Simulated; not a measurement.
**Zr₂Ni, first-principles data**

Zr2Ni:
```
Zr2Ni
1.0
   -3.23563     3.23563     2.62099
    3.23563    -3.23563     2.62099
    3.23563     3.23563    -2.62099
Zr Ni
4 2
Cartesian
  4.29813   1.06250   0.00000
 -1.06250   2.17313   2.62099
  2.17313   1.06250   2.62099
  1.06250   2.17313   0.00000
  0.00000   0.00000   3.93149
  0.00000   0.00000   1.31050
```

Space group I4/mcm (No. 140); conventional cell a = 6.4713 Å, b = 6.4713 Å, c = 5.2420 Å, α = 90.00°, β = 90.00°, γ = 90.00°.

Method: plane-wave PAW r²SCAN. Geometry: relaxed at this level of theory. Other levels are named where they apply.

Cell and energy:

- Volume per atom: 18.29 Å³
- Density: 7.30 g/cm³
- Formation energy from the elements (no fitted shifts): -0.31 eV/atom

Electronic structure:

- Electronic character: metallic (no gap)
- Density of states at the Fermi level: 0.98 states/eV per atom (mean over ±0.08 eV)

Measured values beside these (the calculation is for a static lattice, so differences also hold thermal and zero-point effects unless the basis says static lattice):

| quantity | measured | r²SCAN | basis and source |
|---|---|---|---|
| ΔH_f (eV/atom) | -0.32 | -0.31 | room temperature; 298 K; as given in Amanda Wang, Ryan Kingsbury, Matthew McDermott et al., Scientific Reports (2021), doi:10.1038/s41598-021-94550-5 |

The workflow started from a Materials Project entry (that database holds measured and hypothetical structures alike); the Crystallography Open Database files this formula in space group No. 140, but the cells were not matched. Its standing as an ambient phase is unchecked. The r²SCAN relaxation kept the symmetry of its start; whether a distortion lowers the energy is not shown. No spin polarisation was allowed. Axis ratios of metals converge slowly with the k-mesh, so a and c are less sure than the volume. The references are the lowest solids computed at this level, not always the standard phases. Scalar-relativistic: spin–orbit coupling is off unless named, which matters more the heavier the elements.

Potentials: the later of the program's two PAW sets.
